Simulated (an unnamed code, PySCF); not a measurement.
Species: cyclobutane, C₄H₈ (charge 0, singlet). SMILES: C1CCC1
Coordinates optimised at B3LYP-D3(BJ)/def2-TZVP (unnamed code):
```xyz
12

C     -0.0021     1.0817     0.1209
C      0.0007    -1.0808     0.1288
C     -1.0806    -0.0019    -0.1307
C      1.0820     0.0010    -0.1189
H      0.0003     1.9568    -0.5289
H     -0.0082     1.4196     1.1583
H      0.0054    -1.9605    -0.5146
H     -0.0045    -1.4112     1.1686
H     -1.9615    -0.0007     0.5111
H     -1.4091    -0.0061    -1.1712
H      1.9558     0.0045     0.5324
H      1.4217    -0.0023    -1.1558
```

HF/3-21G beside other levels, property by property. Set-up: six Cartesian d functions in 6-31G* and its kin unless marked 5d; open shells spin-unrestricted; frozen cores in correlated levels; dispersion terms only where a functional's name holds one; atomisation electronic, to ground-state atoms; no spin-orbit coupling; non-relativistic. CBS(X,Y): correlation extrapolated as X^-3; Hartree-Fock from the larger set. The bracket is a focal-point correction in the basis named. First-principles rows: single points at B3LYP-D3(BJ) geometries (unnamed code), with unscaled harmonic terms from B3LYP/6-31G* at its own minima, enthalpies of formation by atomisation with measured atoms.

Measured values: G2/97 table in ASE (Curtiss et al.); they hold spin-orbit and core effects, anharmonicity. Coupled cluster (unnamed code) is a level with limits of its own, used here on species with T1 under 0.025 (0.045 for open shells) and stable references: (a) RI-MP2/CBS(cc-pVTZ,cc-pVQZ)+[CCSD(T)-MP2]/cc-pVDZ; (b) RI-MP2/CBS(cc-pVTZ,cc-pVQZ)+[CCSD(T)-MP2]/cc-pVTZ.

```json
[
 {"property": "atomisation energy (kcal/mol)", "HF/3-21G (unnamed code)": "838.5", "M06-2X/6-31G* (5d) (PySCF)": "1153.7", "PBE/def2-TZVPD (unnamed code)": "1166.6", "wB97X-V/def2-TZVPD (unnamed code)": "1150.4", "to compare with": "1148.6 coupled cluster (b)"},
 {"property": "C-H bond dissociation enthalpy at 298 K, to [CH]1CCC1 + H atom (kcal/mol)", "HF/3-21G (unnamed code)": "76.6", "M06-2X/6-31G* (5d) (PySCF)": "99.8", "PBE/def2-TZVPD (unnamed code)": "93.8", "wB97X-V/def2-TZVPD (unnamed code)": "98.2", "to compare with": "100.9 coupled cluster (a)"},
 {"property": "enthalpy of formation at 298 K (kcal/mol)", "HF/3-21G (unnamed code)": "318.5", "M06-2X/6-31G* (5d) (PySCF)": "3.2", "PBE/def2-TZVPD (unnamed code)": "-9.6", "wB97X-V/def2-TZVPD (unnamed code)": "6.5", "to compare with": "6.8 measured"}
]
```

As the rows show:
- atomisation energy: HF/3-21G lies 310.1 kcal/mol below coupled cluster.
- C-H bond dissociation enthalpy at 298 K, to [CH]1CCC1 + H atom: HF/3-21G lies 24.3 kcal/mol below coupled cluster.
- enthalpy of formation at 298 K: HF/3-21G lies 311.7 kcal/mol above the measured value.

The properties are those with a value to compare with, at most eight drawn at random. No case is left out for the size of its miss. Left out are saddle points of the reference geometry, anions that the best level run finds unbound, excited spin states, species near biochemistry, cases with under five habitual levels, runs that failed or whose electronic state is in doubt, and table entries that another table contradicts.
